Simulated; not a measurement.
# AlH₄ (doublet): one geometry, many settings at distance Al1–H5 = 2.579 Å

What do other methods and options give for AlH₄ (doublet) at this geometry, and how long do they take?

Method: the settings change from run to run; program: unnamed code, Gaussian basis.

32 further runs of the same task are left out: 8 for a known fault of the program, 2 for a mislabelled method, 17 that didn't finish, 5 set aside as unsound or not needed.

## (1) The system

The geometry derives from a PBE0/def2-TZVP stationary point (not a proven minimum). One bond is set to the value named and the two fragments are kept rigid.

5 atoms, charge 0, spin multiplicity 2.

Atoms are counted from 1 here; the program's logs count them from 0.

Bond lengths: Al1–H4 1.595 Å, H2–H3 0.766 Å.

## (2) HF/6-31G

in.yaml

```yaml
crystal:
  periodic: [false, false, false]
  atoms:
    - {symbol: Al, position_ang: [-0.075844, 0.027800, -0.131436]}
    - {symbol: H, position_ang: [0.432745, 0.029455, 1.987104]}
    - {symbol: H, position_ang: [-0.333043, 0.018747, 1.957721]}
    - {symbol: H, position_ang: [0.717324, 1.410963, -0.187465]}
    - {symbol: H, position_ang: [1.213234, -2.203334, -0.238964]}
basis:
  gaussian: {orbitals: 6-31G, fitting: {mean_field: def2-universal-jkfit}}
magnetization: {spin_polarized: true, initial_magnetization: 1}
hamiltonian: {xc: hf}
accuracy: high
output: {forces: true, orbitals: {seedname: orbitals}}
```

Run with:

```sh
> dft run in.yaml --threads 1 --pin off --events-out ev --progress --plain --max-ram 2393MiB
```

Standard output:

```text
Functional definition: HF
  name "HF"
  cite "Fock, Z. Phys. 61, 126 (1930) doi:10.1007/BF01340294"
  parent pbe
  exchange = exact_x
  correlation = 0
200 factors; integrals over basis functions are off by at most 1.5e-1 eV
mean field evaluation 1: about -6639.3222 eV, gradient 7.6e0 eV
mean field evaluation 2: about -6640.2425 eV, gradient 2.5e0 eV
mean field evaluation 4: about -6640.5259 eV, gradient 1.1e0 eV
mean field evaluation 8: about -6640.6899 eV, gradient 1.5e-2 eV
mean field evaluation 16: about -6640.3308 eV, gradient 6.4e-3 eV
mean field -6640.68991660 eV, -244.0408532137 hartree, gradient 2.2e-8 eV, S^2 1.035462; 1 other end points of the search recorded, 0 dependent functions left out
the calculation of the forces begins
reference -6640.68991660 eV, -244.0408532137 hartree; 9, 8 occupied and 12, 13 virtual orbitals, 200 factors
Total energy: -6640.68991660 eV, -244.0408532137 hartree
Atom 0 at    -0.075844     0.027800    -0.131436 Å, force    -0.016206    -1.491814    -1.306024 eV/Å
Atom 1 at     0.432745     0.029455     1.987104 Å, force    -1.110925     0.148691     0.506068 eV/Å
Atom 2 at    -0.333043     0.018747     1.957721 Å, force     1.262797    -0.015705     0.567057 eV/Å
Atom 3 at     0.717324     1.410963    -0.187465 Å, force     0.366309     0.439447     0.188872 eV/Å
Atom 4 at     1.213234    -2.203334    -0.238964 Å, force    -0.501976     0.919381     0.044026 eV/Å
Dipole moment:    -0.114595     0.205950     0.304034 e Å
```

Wall time 0.12 s (1 thread of Arm Neoverse V2, shared host).

From the report: ⟨S²⟩ of the determinant 1.035 (pure doublet: 0.75).

## (3) CASCI(1,6)/6-31G

Edit in.yaml of step 2 so:

```diff
@@ -9,6 +9,4 @@
 basis:
-  gaussian: {orbitals: 6-31G, fitting: {mean_field: def2-universal-jkfit}}
-magnetization: {spin_polarized: true, initial_magnetization: 1}
-hamiltonian: {xc: hf}
-accuracy: high
-output: {forces: true, orbitals: {seedname: orbitals}}
+  gaussian: {orbitals: 6-31G}
+magnetization: {spin_polarized: false, initial_magnetization: 1}
+correlation: {active_space: {window: {electrons: 1, orbitals: 6}, fixed_orbitals: true}}
```

Launched as before.

Standard output:

```text
Functional definition: HF
  name "HF"
  cite "Fock, Z. Phys. 61, 126 (1930) doi:10.1007/BF01340294"
  parent pbe
  exchange = exact_x
  correlation = 0
266 factors; integrals over basis functions are off by at most 1.1e-3 eV
mean field evaluation 1: about -6639.3055 eV, gradient 9.5e0 eV
mean field evaluation 2: about -6639.3053 eV, gradient 9.5e0 eV
mean field evaluation 4: about -6640.1834 eV, gradient 1.2e0 eV
mean field evaluation 8: about -6640.2601 eV, gradient 1.3e-1 eV
mean field -6640.26089511 eV, -244.0250869646 hartree, gradient 1.7e-6 eV, S^2 0.750000; 0 other end points of the search recorded, 0 dependent functions left out
reference -6640.26089511 eV, -244.0250869646 hartree; 9, 8 occupied and 12, 13 virtual orbitals, 266 factors
state -6640.26089511 eV, -244.0250869646 hartree
Total energy: -6640.26089511 eV, -244.0250869646 hartree
```

Wall time 0.09 s (1 thread of Arm Neoverse V2, shared host).

From the report: 6 determinants; active occupations 1.00, 0.00, 0.00, 0.00, 0.00, 0.00. With so small a space the active step adds no correlation: the energy is the mean field's.

## (4) NEVPT2(3,10)/6-31G

Edit in.yaml of step 3 so:

```diff
@@ -9,4 +9,4 @@
 basis:
-  gaussian: {orbitals: 6-31G}
+  gaussian: {orbitals: 6-31G, fitting: {mean_field: def2-universal-jkfit}}
 magnetization: {spin_polarized: false, initial_magnetization: 1}
-correlation: {active_space: {window: {electrons: 1, orbitals: 6}, fixed_orbitals: true}}
+correlation: {method: sc_nevpt2, electrons: outside_noble_gas, active_space: {window: {electrons: 3, orbitals: 10}}}
```

Launched as before.

Standard output:

```text
Functional definition: HF
  name "HF"
  cite "Fock, Z. Phys. 61, 126 (1930) doi:10.1007/BF01340294"
  parent pbe
  exchange = exact_x
  correlation = 0
200 factors; integrals over basis functions are off by at most 1.5e-1 eV
mean field evaluation 1: about -6639.3064 eV, gradient 9.5e0 eV
mean field evaluation 2: about -6640.0689 eV, gradient 2.8e0 eV
mean field evaluation 4: about -6640.2214 eV, gradient 6.1e-1 eV
mean field evaluation 8: about -6640.2616 eV, gradient 6.7e-6 eV
mean field -6640.26157051 eV, -244.0251117852 hartree, gradient 6.7e-6 eV, S^2 0.750000; 0 other end points of the search recorded, 0 dependent functions left out
reference -6640.26157051 eV, -244.0251117852 hartree; 9, 8 occupied and 12, 13 virtual orbitals, 200 factors
state -6641.41701463 eV, -244.0675735736 hartree
state -6641.41701463 eV, -244.0675735736 hartree; corrected -6642.34012793 eV, -244.1014973616 hartree
Total energy: -6642.34012793 eV, -244.1014973616 hartree
```

Wall time 1.6 s (1 thread of Arm Neoverse V2, shared host).

From the report: 450 determinants; active occupations 1.85, 1.00, 0.13, 0.01, 0.01, 0.00, 0.00, 0.00, 0.00, 0.00.

## (5) NEVPT2(5,3)/def2-SVP

Edit in.yaml of step 4 so:

```diff
@@ -9,4 +9,4 @@
 basis:
-  gaussian: {orbitals: 6-31G, fitting: {mean_field: def2-universal-jkfit}}
+  gaussian: {orbitals: def2-SVP}
 magnetization: {spin_polarized: false, initial_magnetization: 1}
-correlation: {method: sc_nevpt2, electrons: outside_noble_gas, active_space: {window: {electrons: 3, orbitals: 10}}}
+correlation: {method: sc_nevpt2, electrons: outside_noble_gas, active_space: {window: {electrons: 5, orbitals: 3}}}
```

Launched as before.

Standard output:

```text
Functional definition: HF
  name "HF"
  cite "Fock, Z. Phys. 61, 126 (1930) doi:10.1007/BF01340294"
  parent pbe
  exchange = exact_x
  correlation = 0
366 factors; integrals over basis functions are off by at most 1.4e-3 eV
mean field evaluation 1: about -6638.0967 eV, gradient 1.0e1 eV
mean field evaluation 2: about -6638.1086 eV, gradient 1.0e1 eV
mean field evaluation 4: about -6639.1028 eV, gradient 1.5e0 eV
mean field evaluation 8: about -6639.1858 eV, gradient 1.1e-1 eV
mean field -6639.18605280 eV, -243.9855872383 hartree, gradient 8.0e-6 eV, S^2 0.750000; 0 other end points of the search recorded, 0 dependent functions left out
reference -6639.18605280 eV, -243.9855872383 hartree; 9, 8 occupied and 29, 30 virtual orbitals, 366 factors
state -6639.18605280 eV, -243.9855872383 hartree
state -6639.18605280 eV, -243.9855872383 hartree; corrected -6641.33571895 eV, -244.0645860124 hartree
WARN: 2 active orbitals are nearly empty or full. The corrections depend on them more than the energy does, and are more stable in an active space without them
Total energy: -6641.33571895 eV, -244.0645860124 hartree
```

Run time: 0.33 s. Hardware: 1 thread of Arm Neoverse V2, shared host.

From the report: 3 determinants; active occupations 2.00, 2.00, 1.00. The report marks this result as in doubt.

## (6) CCSDT on UHF/6-31G

Edit in.yaml of step 5 so:

```diff
@@ -9,4 +9,5 @@
 basis:
-  gaussian: {orbitals: def2-SVP}
-magnetization: {spin_polarized: false, initial_magnetization: 1}
-correlation: {method: sc_nevpt2, electrons: outside_noble_gas, active_space: {window: {electrons: 5, orbitals: 3}}}
+  gaussian: {orbitals: 6-31G}
+magnetization: {spin_polarized: true, initial_magnetization: 1}
+correlation: {method: ccsdt, electrons: valence}
+output: {forces: true}
```

The command is unchanged.

Standard output, cut to the lines that bear on the results:

```text
Functional definition: HF
  name "HF"
  cite "Fock, Z. Phys. 61, 126 (1930) doi:10.1007/BF01340294"
  parent pbe
[...]
460 factors; integrals over basis functions are off by at most 1.0e-7 eV
[...]
mean field -6640.68975407 eV, -244.0408472409 hartree, gradient 3.0e-6 eV, S^2 1.035543; 5 other end points of the search recorded, 0 dependent functions left out
determinant -6640.68975407 eV, -244.0408472409 hartree, with singles and doubles -6642.73955604 eV, -244.1161760739 hartree
determinant -6640.33049525 eV, -244.0276447227 hartree, with singles and doubles -6642.65310377 eV, -244.1129990117 hartree
determinant -6640.24430855 eV, -244.0244774200 hartree, with singles and doubles -6642.72749643 eV, -244.1157328913 hartree
determinant -6638.89205980 eV, -243.9747831951 hartree, with singles and doubles -6640.84185429 eV, -244.0464368208 hartree
[...]
reference -6640.68975407 eV, -244.0408472409 hartree; 4, 3 occupied and 12, 13 virtual orbitals, 460 factors
second order -1.21430474 eV of doubles, -0.00000000 eV of singles
cycle   1  -1.59233806 eV  change   -3.8e-1 eV  update   6.7e-2
[...]
cycle  22  -2.13572667 eV  change   -7.0e-8 eV  update   3.0e-7
[...]
Total energy: -6642.82548074 eV, -244.1193337483 hartree
Atom 0 at    -0.075844     0.027800    -0.131436 Å, force     0.243461    -2.053785    -1.046958 eV/Å
Atom 1 at     0.432745     0.029455     1.987104 Å, force    -0.395248     0.082390     0.442645 eV/Å
Atom 2 at    -0.333043     0.018747     1.957721 Å, force     0.504587    -0.015281     0.441623 eV/Å
Atom 3 at     0.717324     1.410963    -0.187465 Å, force     0.427828     0.561779     0.089694 eV/Å
Atom 4 at     1.213234    -2.203334    -0.238964 Å, force    -0.780628     1.424896     0.072996 eV/Å
Dipole moment:    -0.182023     0.254825     0.273166 e Å
```

Wall time 2.5 s (1 thread of Arm Neoverse V2, shared host).

From the report: ⟨S²⟩ of the determinant 1.036 (pure doublet: 0.75); correlation -2.1357 eV; T1 0.075; largest double amplitude 0.18.

## (7) CASCI(1,5)/6-31G

Edit in.yaml of step 6 so:

```diff
@@ -10,4 +10,5 @@
   gaussian: {orbitals: 6-31G}
-magnetization: {spin_polarized: true, initial_magnetization: 1}
-correlation: {method: ccsdt, electrons: valence}
+magnetization: {spin_polarized: false, initial_magnetization: 1}
+correlation: {active_space: {window: {electrons: 1, orbitals: 5}, fixed_orbitals: true}}
+scf: {lower_state_search: off}
 output: {forces: true}
```

Launched as before.

Standard output, cut to the lines that bear on the results:

```text
Functional definition: HF
  name "HF"
  cite "Fock, Z. Phys. 61, 126 (1930) doi:10.1007/BF01340294"
  parent pbe
[...]
266 factors; integrals over basis functions are off by at most 1.1e-3 eV
[...]
mean field -6640.26089511 eV, -244.0250869646 hartree, gradient 1.7e-6 eV, S^2 0.750000; 0 other end points of the search recorded, 0 dependent functions left out
reference -6640.26089511 eV, -244.0250869646 hartree; 9, 8 occupied and 12, 13 virtual orbitals, 266 factors
state -6640.26089511 eV, -244.0250869646 hartree
[...]
Total energy: -6640.26089511 eV, -244.0250869646 hartree
Atom 0 at    -0.075844     0.027800    -0.131436 Å, force     0.976237    -2.373907    -0.941137 eV/Å
Atom 1 at     0.432745     0.029455     1.987104 Å, force    -1.034223     0.008007     0.345631 eV/Å
Atom 2 at    -0.333043     0.018747     1.957721 Å, force     1.111317    -0.004563     0.435751 eV/Å
Atom 3 at     0.717324     1.410963    -0.187465 Å, force     0.194652     0.038472     0.031632 eV/Å
Atom 4 at     1.213234    -2.203334    -0.238964 Å, force    -1.247983     2.331991     0.128123 eV/Å
Dipole moment:    -0.401049     0.500002     0.277413 e Å
Checks for a lower state left out: starts, cluster_reference, orbital_swaps, neighbouring_geometries, increment
```

Wall time 0.15 s (1 thread of Arm Neoverse V2, shared host).

From the report: 5 determinants; active occupations 1.00, 0.00, 0.00, 0.00, 0.00. With so small a space the active step adds no correlation: the energy is the mean field's.

## (8) NEVPT2(7,4)/6-31G

Edit in.yaml of step 7 so:

```diff
@@ -9,6 +9,5 @@
 basis:
-  gaussian: {orbitals: 6-31G}
+  gaussian: {orbitals: 6-31G, fitting: {mean_field: def2-universal-jkfit}}
 magnetization: {spin_polarized: false, initial_magnetization: 1}
-correlation: {active_space: {window: {electrons: 1, orbitals: 5}, fixed_orbitals: true}}
-scf: {lower_state_search: off}
-output: {forces: true}
+hamiltonian: {pseudopotentials: {relativity: scalar}}
+correlation: {method: sc_nevpt2, electrons: outside_noble_gas, active_space: {window: {electrons: 7, orbitals: 4}}}
```

The command is unchanged.

Standard output:

```text
Functional definition: HF
  name "HF"
  cite "Fock, Z. Phys. 61, 126 (1930) doi:10.1007/BF01340294"
  parent pbe
  exchange = exact_x
  correlation = 0
200 factors; integrals over basis functions are off by at most 1.5e-1 eV
mean field evaluation 1: about -6650.0919 eV, gradient 9.5e0 eV
mean field evaluation 2: about -6650.8523 eV, gradient 2.8e0 eV
mean field evaluation 4: about -6651.0036 eV, gradient 6.0e-1 eV
mean field evaluation 8: about -6651.0444 eV, gradient 1.1e-5 eV
mean field -6651.04441370 eV, -244.4213739636 hartree, gradient 2.4e-6 eV, S^2 0.750000; 0 other end points of the search recorded, 0 dependent functions left out
reference -6651.04441370 eV, -244.4213739636 hartree; 9, 8 occupied and 12, 13 virtual orbitals, 200 factors
state -6651.04441370 eV, -244.4213739636 hartree
state -6651.04441370 eV, -244.4213739636 hartree; corrected -6652.30425761 eV, -244.4676723733 hartree
Total energy: -6652.30425761 eV, -244.4676723733 hartree
Relativity: scalar
```

Run time: 0.12 s. Hardware: 1 thread of Arm Neoverse V2, shared host.

From the report: 4 determinants; active occupations 2.00, 2.00, 2.00, 1.00.

## (9) BCCD on ROHF/def2-TZVP

in.yaml

```yaml
crystal:
  periodic: [false, false, false]
  atoms:
    - {symbol: Al, position_ang: [-0.075844, 0.027800, -0.131436]}
    - {symbol: H, position_ang: [0.432745, 0.029455, 1.987104]}
    - {symbol: H, position_ang: [-0.333043, 0.018747, 1.957721]}
    - {symbol: H, position_ang: [0.717324, 1.410963, -0.187465]}
    - {symbol: H, position_ang: [1.213234, -2.203334, -0.238964]}
basis:
  gaussian: {orbitals: def2-TZVP}
magnetization: {spin_polarized: false, initial_magnetization: 1}
correlation: {method: bccd, electrons: outside_noble_gas}
output: {forces: true}
```

The command is unchanged.

Standard output, cut to the lines that bear on the results:

```text
Functional definition: HF
  name "HF"
  cite "Fock, Z. Phys. 61, 126 (1930) doi:10.1007/BF01340294"
  parent pbe
[...]
423 factors; integrals over basis functions are off by at most 1.7e-3 eV
[...]
mean field -6641.63825677 eV, -244.0757040723 hartree, gradient 2.9e-6 eV, S^2 0.750000; 1 other end points of the search recorded, 0 dependent functions left out
[...]
determinant -6641.63825677 eV, -244.0757040723 hartree, with singles and doubles -6645.36572111 eV, -244.2126858602 hartree
determinant -6638.20031746 eV, -243.9493621330 hartree, with singles and doubles -6642.65898953 eV, -244.1132153094 hartree
5 core orbitals not correlated: weight in the atoms' cores, before any rotation towards them, 1.000 or more for the frozen orbitals, at most 0.000 for the correlated occupied ones
reference -6641.63825677 eV, -244.0757040723 hartree; 4, 3 occupied and 52, 53 virtual orbitals, 423 factors
second order -2.65233864 eV of doubles, -0.02801233 eV of singles
cycle   1  -3.67384339 eV  change   -2.1e-1 eV  update   3.5e-2
[...]
cycle  17  -3.68946002 eV  change   -3.6e-7 eV  update   1.0e-6
[...]
Total energy: -6645.32771679 eV, -244.2112892273 hartree
Atom 0 at    -0.075844     0.027800    -0.131436 Å, force     0.665727    -1.654356    -0.625519 eV/Å
Atom 1 at     0.432745     0.029455     1.987104 Å, force    -0.343429     0.093031     0.180210 eV/Å
Atom 2 at    -0.333043     0.018747     1.957721 Å, force     0.425958    -0.022637     0.228226 eV/Å
Atom 3 at     0.717324     1.410963    -0.187465 Å, force     0.113289     0.041330     0.129407 eV/Å
Atom 4 at     1.213234    -2.203334    -0.238964 Å, force    -0.861544     1.542633     0.087676 eV/Å
Dipole moment:    -0.186544     0.290684     0.303682 e Å
```

It took 5.5 s on 1 thread of Arm Neoverse V2, shared host; peak memory 0.28 GiB.

From the report: correlation -3.6895 eV; largest double amplitude 0.09.

## (10) CCSDT on UHF/6-31G

Edit in.yaml of step 9 so:

```diff
@@ -9,5 +9,4 @@
 basis:
-  gaussian: {orbitals: def2-TZVP}
-magnetization: {spin_polarized: false, initial_magnetization: 1}
-correlation: {method: bccd, electrons: outside_noble_gas}
-output: {forces: true}
+  gaussian: {orbitals: 6-31G, point_charges: [{charge: 0.50, position_ang: [4.384, -0.269, -0.431]}]}
+magnetization: {spin_polarized: true, initial_magnetization: 1}
+correlation: {method: ccsdt, electrons: all}
```

The command is unchanged.

Standard output, cut to the lines that bear on the results:

```text
Functional definition: HF
  name "HF"
  cite "Fock, Z. Phys. 61, 126 (1930) doi:10.1007/BF01340294"
  parent pbe
[...]
460 factors; integrals over basis functions are off by at most 1.0e-7 eV
[...]
mean field -6640.75198747 eV, -244.0431342761 hartree, gradient 1.7e-6 eV, S^2 1.036351; 4 other end points of the search recorded, 0 dependent functions left out
determinant -6640.75198747 eV, -244.0431342761 hartree, with singles and doubles -6642.92903126 eV, -244.1231391599 hartree
determinant -6640.49407759 eV, -244.0336562629 hartree, with singles and doubles -6642.87453400 eV, -244.1211364225 hartree
determinant -6638.94705052 eV, -243.9768040665 hartree, with singles and doubles -6640.94171269 eV, -244.0501065494 hartree
determinant -6638.48629039 eV, -243.9598714442 hartree, with singles and doubles -6640.39218767 eV, -244.0299118772 hartree
determinant -6640.75198747 eV, -244.0431342761 hartree, with singles and doubles -6642.95129660 eV, -244.1239573961 hartree
determinant -6640.49407759 eV, -244.0336562629 hartree, with singles and doubles -6642.91043449 eV, -244.1224557412 hartree
determinant -6640.42340111 eV, -244.0310589500 hartree, with singles and doubles -6642.92483551 eV, -244.1229849689 hartree
determinant -6640.42340111 eV, -244.0310589500 hartree, with singles and doubles -6642.93313658 eV, -244.1232900276 hartree
reference -6640.75198747 eV, -244.0431342761 hartree; 9, 8 occupied and 12, 13 virtual orbitals, 460 factors
second order -1.31189858 eV of doubles, -0.00000000 eV of singles
cycle   1  -1.69084233 eV  change   -3.8e-1 eV  update   6.9e-2
[...]
cycle  23  -2.26022374 eV  change    6.1e-7 eV  update   2.8e-7
Total energy: -6643.01221121 eV, -244.1261959665 hartree
```

Run time: 5 s. Hardware: 1 thread of Arm Neoverse V2, shared host.

From the report: ⟨S²⟩ of the determinant 1.036 (pure doublet: 0.75); correlation -2.2602 eV; T1 0.051; largest double amplitude 0.19.

## (11) All runs side by side

Where basis and cores are those of an earlier FCI/6-31G run (-6642.8276 eV), and the state is the same kind, the miss against it is given. † marks a result that the program doubts.

| level | correlated | functions | energy (eV) | from FCI (meV) | time |
| --- | --- | --- | --- | --- | --- |
| HF/6-31G |  | 21 | -6640.6899 | 2137.7 | 0.12 s |
| CASCI(1,6)/6-31G |  | 21 | -6640.2609 | 2566.7 | 0.09 s |
| NEVPT2(3,10)/6-31G | outside noble gas | 21 | -6642.3401 | 487.5 | 1.6 s |
| NEVPT2(5,3)/def2-SVP † | outside noble gas | 38 | -6641.3357 |  | 0.33 s |
| CCSDT on UHF/6-31G | valence | 21 | -6642.8255 | 2.1 | 2.5 s |
| CASCI(1,5)/6-31G |  | 21 | -6640.2609 | 2566.7 | 0.15 s |
| NEVPT2(7,4)/6-31G (relativity set) | outside noble gas | 21 | -6652.3043 |  | 0.12 s |
| BCCD on ROHF/def2-TZVP | outside noble gas | 61 | -6645.3277 |  | 5.5 s |
| CCSDT on UHF/6-31G (beside a point charge) | all | 21 | -6643.0122 |  | 5 s |

## (12) What came out

| quantity | value |
| --- | --- |
| runs | 9 |
| quickest | CASCI(1,6)/6-31G, 0.09 s |
| slowest | BCCD on ROHF/def2-TZVP, 5.5 s |

What this shows: Total energies in different bases, with other cores or another treatment of relativity can't be set against each other. BCCD on ROHF/def2-TZVP took 61 times as long as CASCI(1,6)/6-31G; the jobs differ in more than the method. Among the correlated runs with a miss given, it spans +2 to +487 meV. Hartree-Fock, CASSCF and CASCI lack dynamic correlation by design.
